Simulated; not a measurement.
# AlNH (doublet): B3LYP, r2SCANh, wB97M-V over a scan of the scale of all distances, 6-31G, part 2 of 3

Gaussian basis; 6-31G, all electrons in the functionals. Earlier steps stand in the parts before.

## Step 13: r2SCANh, 1.321

The input, in.yaml:

```yaml
crystal:
  periodic: [false, false, false]
  atoms:
    - {symbol: Al, position_ang: [0.000000, 0.043165, 0.840850]}
    - {symbol: N, position_ang: [0.000000, -0.140899, -1.446898]}
    - {symbol: H, position_ang: [0.000000, 0.802489, -2.402093]}
basis:
  gaussian: {orbitals: 6-31G}
magnetization: {spin_polarized: true, initial_magnetization: 1}
hamiltonian: {xc: {name: r2SCANh}}
```

Started as:

```console
$ dft run in.yaml --threads 1 --pin off --events-out ev --progress --plain --max-ram 2393MiB
```

Standard output, cut to the lines that bear on the results:

```text
Functional definition: r2SCANh
  name "r2SCANh"
  cite "Bursch, Neugebauer, Ehlert & Grimme, J. Chem. Phys. 156, 134105 (2022) doi:10.1063/5.0086040"
  cite "Furness, Kaplan, Ning, Perdew & Sun, J. Phys. Chem. Lett. 11, 8208 (2020) doi:10.1021/acs.jpclett.0c02405"
  cite "Furness, Kaplan, Ning, Perdew & Sun, J. Phys. Chem. Lett. 11, 9248 (2020) doi:10.1021/acs.jpclett.0c03077"
  parent r2scan
[...]
302 factors; integrals over basis functions are off by at most 2.2e-4 eV
[...]
mean field -8096.26759690 eV, -297.5323463389 hartree, gradient 3.6e-6 eV, S^2 0.787512; 7 other end points of the search recorded, 0 dependent functions left out
reference -8096.26760814 eV, -297.5323467518 hartree; 11, 10 occupied and 13, 14 virtual orbitals, 302 factors
Total energy: -8096.26760814 eV, -297.5323467518 hartree
```

Wall time 5.5 s (1 thread of Arm Neoverse V1, shared host).

From the report: ⟨S²⟩ of the determinant 0.788 (pure doublet: 0.75).

From 1.000: +183.0 kJ/mol.

## Step 14: r2SCANh, 1.509

The input, in.yaml:

```yaml
crystal:
  periodic: [false, false, false]
  atoms:
    - {symbol: Al, position_ang: [0.000000, 0.049308, 0.960517]}
    - {symbol: N, position_ang: [0.000000, -0.160951, -1.652815]}
    - {symbol: H, position_ang: [0.000000, 0.916697, -2.743950]}
basis:
  gaussian: {orbitals: 6-31G}
magnetization: {spin_polarized: true, initial_magnetization: 1}
hamiltonian: {xc: {name: r2SCANh}}
```

Same command.

Standard output, cut to the lines that bear on the results:

```text
Functional definition: r2SCANh
  name "r2SCANh"
  cite "Bursch, Neugebauer, Ehlert & Grimme, J. Chem. Phys. 156, 134105 (2022) doi:10.1063/5.0086040"
  cite "Furness, Kaplan, Ning, Perdew & Sun, J. Phys. Chem. Lett. 11, 8208 (2020) doi:10.1021/acs.jpclett.0c02405"
  cite "Furness, Kaplan, Ning, Perdew & Sun, J. Phys. Chem. Lett. 11, 9248 (2020) doi:10.1021/acs.jpclett.0c03077"
  parent r2scan
[...]
302 factors; integrals over basis functions are off by at most 1.9e-4 eV
[...]
mean field -8094.65257095 eV, -297.4729952297 hartree, gradient 7.3e-6 eV, S^2 1.009969; 9 other end points of the search recorded, 0 dependent functions left out
reference -8094.65258263 eV, -297.4729956589 hartree; 11, 10 occupied and 13, 14 virtual orbitals, 302 factors
Total energy: -8094.65258263 eV, -297.4729956589 hartree
```

Run time: 8 s. Hardware: 1 thread of Arm Neoverse V1, shared host.

From the report: ⟨S²⟩ of the determinant 1.010 (pure doublet: 0.75).

From 1.000: +338.8 kJ/mol.

## Step 15: r2SCANh, 1.727

The input, in.yaml:

```yaml
crystal:
  periodic: [false, false, false]
  atoms:
    - {symbol: Al, position_ang: [0.000000, 0.056432, 1.099279]}
    - {symbol: N, position_ang: [0.000000, -0.184203, -1.891591]}
    - {symbol: H, position_ang: [0.000000, 1.049129, -3.140359]}
basis:
  gaussian: {orbitals: 6-31G}
magnetization: {spin_polarized: true, initial_magnetization: 1}
hamiltonian: {xc: {name: r2SCANh}}
```

Same command.

Standard output, cut to the lines that bear on the results:

```text
Functional definition: r2SCANh
  name "r2SCANh"
  cite "Bursch, Neugebauer, Ehlert & Grimme, J. Chem. Phys. 156, 134105 (2022) doi:10.1063/5.0086040"
  cite "Furness, Kaplan, Ning, Perdew & Sun, J. Phys. Chem. Lett. 11, 8208 (2020) doi:10.1021/acs.jpclett.0c02405"
  cite "Furness, Kaplan, Ning, Perdew & Sun, J. Phys. Chem. Lett. 11, 9248 (2020) doi:10.1021/acs.jpclett.0c03077"
  parent r2scan
[...]
302 factors; integrals over basis functions are off by at most 2.2e-4 eV
[...]
mean field -8093.37015666 eV, -297.4258673738 hartree, gradient 5.8e-6 eV, S^2 1.657888; 11 other end points of the search recorded, 0 dependent functions left out
reference -8093.37016910 eV, -297.4258678311 hartree; 11, 10 occupied and 13, 14 virtual orbitals, 302 factors
Total energy: -8093.37016910 eV, -297.4258678311 hartree
```

Run time: 14 s. Hardware: 1 thread of Arm Neoverse V1, shared host.

From the report: ⟨S²⟩ of the determinant 1.658 (pure doublet: 0.75). The determinant is far from a pure spin state, so its energy mixes those of several spin states (harmless only where they are near-degenerate, as at dissociation).

From 1.000: +462.5 kJ/mol.

## Step 16: r2SCANh, 2.002

The input, in.yaml:

```yaml
crystal:
  periodic: [false, false, false]
  atoms:
    - {symbol: Al, position_ang: [0.000000, 0.065418, 1.274324]}
    - {symbol: N, position_ang: [0.000000, -0.213535, -2.192800]}
    - {symbol: H, position_ang: [0.000000, 1.216187, -3.640416]}
basis:
  gaussian: {orbitals: 6-31G}
magnetization: {spin_polarized: true, initial_magnetization: 1}
hamiltonian: {xc: {name: r2SCANh}}
```

The command is unchanged.

Standard output, cut to the lines that bear on the results:

```text
Functional definition: r2SCANh
  name "r2SCANh"
  cite "Bursch, Neugebauer, Ehlert & Grimme, J. Chem. Phys. 156, 134105 (2022) doi:10.1063/5.0086040"
  cite "Furness, Kaplan, Ning, Perdew & Sun, J. Phys. Chem. Lett. 11, 8208 (2020) doi:10.1021/acs.jpclett.0c02405"
  cite "Furness, Kaplan, Ning, Perdew & Sun, J. Phys. Chem. Lett. 11, 9248 (2020) doi:10.1021/acs.jpclett.0c03077"
  parent r2scan
[...]
302 factors; integrals over basis functions are off by at most 2.4e-4 eV
[...]
mean field -8092.57907318 eV, -297.3967955922 hartree, gradient 4.1e-6 eV, S^2 2.180072; 10 other end points of the search recorded, 0 dependent functions left out
reference -8092.57908595 eV, -297.3967960616 hartree; 11, 10 occupied and 13, 14 virtual orbitals, 302 factors
Total energy: -8092.57908595 eV, -297.3967960616 hartree
```

It took 10 s on 1 thread of Arm Neoverse V1, shared host.

From the report: ⟨S²⟩ of the determinant 2.180 (pure doublet: 0.75). The determinant is far from a pure spin state, so its energy mixes those of several spin states (harmless only where they are near-degenerate, as at dissociation).

From 1.000: +538.8 kJ/mol.

## Step 17: r2SCANh, 2.425

The input, in.yaml:

```yaml
crystal:
  periodic: [false, false, false]
  atoms:
    - {symbol: Al, position_ang: [0.000000, 0.079240, 1.543574]}
    - {symbol: N, position_ang: [0.000000, -0.258652, -2.656114]}
    - {symbol: H, position_ang: [0.000000, 1.473154, -4.409595]}
basis:
  gaussian: {orbitals: 6-31G}
magnetization: {spin_polarized: true, initial_magnetization: 1}
hamiltonian: {xc: {name: r2SCANh}}
```

Same command.

Standard output, cut to the lines that bear on the results:

```text
Functional definition: r2SCANh
  name "r2SCANh"
  cite "Bursch, Neugebauer, Ehlert & Grimme, J. Chem. Phys. 156, 134105 (2022) doi:10.1063/5.0086040"
  cite "Furness, Kaplan, Ning, Perdew & Sun, J. Phys. Chem. Lett. 11, 8208 (2020) doi:10.1021/acs.jpclett.0c02405"
  cite "Furness, Kaplan, Ning, Perdew & Sun, J. Phys. Chem. Lett. 11, 9248 (2020) doi:10.1021/acs.jpclett.0c03077"
  parent r2scan
[...]
304 factors; integrals over basis functions are off by at most 2.7e-4 eV
[...]
mean field -8092.06370717 eV, -297.3778562407 hartree, gradient 6.6e-6 eV, S^2 2.561269; 8 other end points of the search recorded, 0 dependent functions left out
reference -8092.06372094 eV, -297.3778567466 hartree; 11, 10 occupied and 13, 14 virtual orbitals, 304 factors
Total energy: -8092.06372094 eV, -297.3778567466 hartree
```

It took 11 s on 1 thread of Arm Neoverse V1, shared host.

From the report: ⟨S²⟩ of the determinant 2.561 (pure doublet: 0.75). The determinant is far from a pure spin state, so its energy mixes those of several spin states (harmless only where they are near-degenerate, as at dissociation).

From 1.000: +588.6 kJ/mol.

## Step 18: wB97M-V, 0.885

The input, in.yaml:

```yaml
crystal:
  periodic: [false, false, false]
  atoms:
    - {symbol: Al, position_ang: [0.000000, 0.028918, 0.563325]}
    - {symbol: N, position_ang: [0.000000, -0.094395, -0.969345]}
    - {symbol: H, position_ang: [0.000000, 0.537625, -1.609275]}
basis:
  gaussian: {orbitals: 6-31G}
magnetization: {spin_polarized: true, initial_magnetization: 1}
hamiltonian: {xc: {name: wB97M-V}}
output: {orbitals: {seedname: orbitals}}
```

Launched as before.

Standard output, cut to the lines that bear on the results:

```text
Functional definition: wB97M-V
  name "wB97M-V"
  cite "Mardirossian & Head-Gordon, J. Chem. Phys. 144, 214110 (2016) doi:10.1063/1.4952647"
  cite "Becke, J. Chem. Phys. 107, 8554 (1997) doi:10.1063/1.475007"
  cite "Vydrov & Van Voorhis, J. Chem. Phys. 133, 244103 (2010) doi:10.1063/1.3521275"
  # Of w^i u^j: cxij and so on, Table III.
[...]
  gx(w, u) = 1 - cx + cx01*u + cx10*w
[...]
305 factors; integrals over basis functions are off by at most 2.7e-4 eV
121 factors; integrals over basis functions are off by at most 3.0e-6 eV
[...]
mean field -8097.54616972 eV, -297.5793330235 hartree, gradient 2.9e-5 eV, S^2 0.762055; 3 other end points of the search recorded, 0 dependent functions left out
reference -8097.54620446 eV, -297.5793342999 hartree; 11, 10 occupied and 13, 14 virtual orbitals, 305 factors
Total energy: -8097.54620446 eV, -297.5793342999 hartree
```

It took 5.5 s on 1 thread of Arm Neoverse V1, shared host.

From the report: ⟨S²⟩ of the determinant 0.762 (pure doublet: 0.75).

## Step 19: wB97M-V, 1.000

The input, in.yaml:

```yaml
crystal:
  periodic: [false, false, false]
  atoms:
    - {symbol: Al, position_ang: [0.000000, 0.032676, 0.636525]}
    - {symbol: N, position_ang: [0.000000, -0.106661, -1.095305]}
    - {symbol: H, position_ang: [0.000000, 0.607486, -1.818390]}
basis:
  gaussian: {orbitals: 6-31G}
magnetization: {spin_polarized: true, initial_magnetization: 1}
hamiltonian: {xc: {name: wB97M-V}}
output: {orbitals: {seedname: orbitals}}
```

Launched as before.

Standard output, cut to the lines that bear on the results:

```text
Functional definition: wB97M-V
  name "wB97M-V"
  cite "Mardirossian & Head-Gordon, J. Chem. Phys. 144, 214110 (2016) doi:10.1063/1.4952647"
  cite "Becke, J. Chem. Phys. 107, 8554 (1997) doi:10.1063/1.475007"
  cite "Vydrov & Van Voorhis, J. Chem. Phys. 133, 244103 (2010) doi:10.1063/1.3521275"
  # Of w^i u^j: cxij and so on, Table III.
[...]
  gx(w, u) = 1 - cx + cx01*u + cx10*w
[...]
302 factors; integrals over basis functions are off by at most 2.7e-4 eV
121 factors; integrals over basis functions are off by at most 5.1e-6 eV
[...]
mean field -8098.91855678 eV, -297.6297673177 hartree, gradient 5.1e-6 eV, S^2 0.775269; 3 other end points of the search recorded, 0 dependent functions left out
reference -8098.91859077 eV, -297.6297685665 hartree; 11, 10 occupied and 13, 14 virtual orbitals, 302 factors
Total energy: -8098.91859077 eV, -297.6297685665 hartree
```

It took 7.5 s on 1 thread of Arm Neoverse V1, shared host.

From the report: ⟨S²⟩ of the determinant 0.775 (pure doublet: 0.75).

## Step 20: wB97M-V, 1.137

The input, in.yaml:

```yaml
crystal:
  periodic: [false, false, false]
  atoms:
    - {symbol: Al, position_ang: [0.000000, 0.037153, 0.723729]}
    - {symbol: N, position_ang: [0.000000, -0.121273, -1.245361]}
    - {symbol: H, position_ang: [0.000000, 0.690712, -2.067509]}
basis:
  gaussian: {orbitals: 6-31G}
magnetization: {spin_polarized: true, initial_magnetization: 1}
hamiltonian: {xc: {name: wB97M-V}}
output: {orbitals: {seedname: orbitals}}
```

Same command.

Standard output:

```text
Functional definition: wB97M-V
  name "wB97M-V"
  cite "Mardirossian & Head-Gordon, J. Chem. Phys. 144, 214110 (2016) doi:10.1063/1.4952647"
  cite "Becke, J. Chem. Phys. 107, 8554 (1997) doi:10.1063/1.475007"
  cite "Vydrov & Van Voorhis, J. Chem. Phys. 133, 244103 (2010) doi:10.1063/1.3521275"
  # Of w^i u^j: cxij and so on, Table III.
  parameter omega = 0.3/bohr
  parameter cx = 0.15
  parameter cx01 = 1.007
  parameter cx10 = 0.259
  parameter css00 = 0.443
  parameter css04 = -1.437
  parameter css10 = -4.535
  parameter css20 = -3.390
  parameter css43 = 4.278
  parameter cos00 = 1.000
  parameter cos10 = 1.358
  parameter cos20 = 2.924
  parameter cos21 = -8.812
  parameter cos60 = -1.390
  parameter cos61 = 9.142
  parameter b = 6.0
  parameter c = 0.01
  gx(w, u) = 1 - cx + cx01*u + cx10*w
  gss(w, u) = css00 + css04*u^4 + css10*w + css20*w^2 + css43*w^4*u^3
  gos(w, u) = cos00 + cos10*w + (cos20 + cos21*u)*w^2 + (cos60 + cos61*u)*w^6
  exchange = spin_sum(e_x_unif_sr(omega)*gx(b97_w, b97_u_x)) + cx*exact_x_sr(omega) + exact_x_lr(omega)
  correlation = spin_sum(e_c_pw_mod_same_spin*gss(b97_w, b97_u_same))
      + integral(e_c_pw_mod_opposite_spin*gos(b97_w_opposite, b97_u_opposite)) + vv10(b, c)
302 factors; integrals over basis functions are off by at most 2.4e-4 eV
121 factors; integrals over basis functions are off by at most 3.4e-6 eV
mean field evaluation 1: about -8089.3286 eV, gradient 3.9e1 eV
mean field evaluation 2: about -8043.6853 eV, gradient 8.4e1 eV
mean field evaluation 4: about -8098.1993 eV, gradient 2.0e0 eV
mean field evaluation 8: about -8098.5086 eV, gradient 7.9e-1 eV
mean field evaluation 16: about -8098.5658 eV, gradient 1.0e-2 eV
mean field evaluation 32: about -8098.6474 eV, gradient 3.8e-1 eV
mean field -8098.65729682 eV, -297.6201661909 hartree, gradient 9.4e-6 eV, S^2 0.756248; 2 other end points of the search recorded, 0 dependent functions left out
reference -8098.65732977 eV, -297.6201674021 hartree; 11, 10 occupied and 13, 14 virtual orbitals, 302 factors
Total energy: -8098.65732977 eV, -297.6201674021 hartree
```

Run time: 11 s. Hardware: 1 thread of Arm Neoverse V1, shared host.

From the report: ⟨S²⟩ of the determinant 0.756 (pure doublet: 0.75).

From 1.000: +25.2 kJ/mol.

## Step 21: wB97M-V, 1.321

The input, in.yaml:

```yaml
crystal:
  periodic: [false, false, false]
  atoms:
    - {symbol: Al, position_ang: [0.000000, 0.043165, 0.840850]}
    - {symbol: N, position_ang: [0.000000, -0.140899, -1.446898]}
    - {symbol: H, position_ang: [0.000000, 0.802489, -2.402093]}
basis:
  gaussian: {orbitals: 6-31G}
magnetization: {spin_polarized: true, initial_magnetization: 1}
hamiltonian: {xc: {name: wB97M-V}}
output: {forces: true, orbitals: {seedname: orbitals}}
```

The command is unchanged.

Standard output:

```text
Functional definition: wB97M-V
  name "wB97M-V"
  cite "Mardirossian & Head-Gordon, J. Chem. Phys. 144, 214110 (2016) doi:10.1063/1.4952647"
  cite "Becke, J. Chem. Phys. 107, 8554 (1997) doi:10.1063/1.475007"
  cite "Vydrov & Van Voorhis, J. Chem. Phys. 133, 244103 (2010) doi:10.1063/1.3521275"
  # Of w^i u^j: cxij and so on, Table III.
  parameter omega = 0.3/bohr
  parameter cx = 0.15
  parameter cx01 = 1.007
  parameter cx10 = 0.259
  parameter css00 = 0.443
  parameter css04 = -1.437
  parameter css10 = -4.535
  parameter css20 = -3.390
  parameter css43 = 4.278
  parameter cos00 = 1.000
  parameter cos10 = 1.358
  parameter cos20 = 2.924
  parameter cos21 = -8.812
  parameter cos60 = -1.390
  parameter cos61 = 9.142
  parameter b = 6.0
  parameter c = 0.01
  gx(w, u) = 1 - cx + cx01*u + cx10*w
  gss(w, u) = css00 + css04*u^4 + css10*w + css20*w^2 + css43*w^4*u^3
  gos(w, u) = cos00 + cos10*w + (cos20 + cos21*u)*w^2 + (cos60 + cos61*u)*w^6
  exchange = spin_sum(e_x_unif_sr(omega)*gx(b97_w, b97_u_x)) + cx*exact_x_sr(omega) + exact_x_lr(omega)
  correlation = spin_sum(e_c_pw_mod_same_spin*gss(b97_w, b97_u_same))
      + integral(e_c_pw_mod_opposite_spin*gos(b97_w_opposite, b97_u_opposite)) + vv10(b, c)
302 factors; integrals over basis functions are off by at most 2.2e-4 eV
121 factors; integrals over basis functions are off by at most 4.8e-6 eV
mean field evaluation 1: about -8089.2345 eV, gradient 3.4e1 eV
mean field evaluation 2: about -8043.8318 eV, gradient 8.0e1 eV
mean field evaluation 4: about -8096.7501 eV, gradient 1.6e0 eV
mean field evaluation 8: about -8096.8960 eV, gradient 3.8e-1 eV
mean field evaluation 16: about -8096.9072 eV, gradient 7.0e-3 eV
mean field evaluation 32: about -8097.0468 eV, gradient 4.7e-1 eV
mean field -8097.18766613 eV, -297.5661582592 hartree, gradient 6.5e-6 eV, S^2 0.768372; 2 other end points of the search recorded, 0 dependent functions left out
the calculation of the forces begins
reference -8097.18770005 eV, -297.5661595060 hartree; 11, 10 occupied and 13, 14 virtual orbitals, 302 factors
Total energy: -8097.18770005 eV, -297.5661595060 hartree
Atom 0 at     0.000000     0.043165     0.840850 Å, force     0.000000    -0.022245    -2.588777 eV/Å
Atom 1 at     0.000000    -0.140899    -1.446898 Å, force     0.000000     3.137928    -1.017051 eV/Å
Atom 2 at     0.000000     0.802489    -2.402093 Å, force     0.000000    -3.115683     3.605828 eV/Å
Dipole moment:    -0.000000     0.318802     0.441117 e Å
```

Run time: 12 s. Hardware: 1 thread of Arm Neoverse V1, shared host.

From the report: ⟨S²⟩ of the determinant 0.768 (pure doublet: 0.75).

From 1.000: +167.0 kJ/mol.

(Part 2 of 3 ends here.)
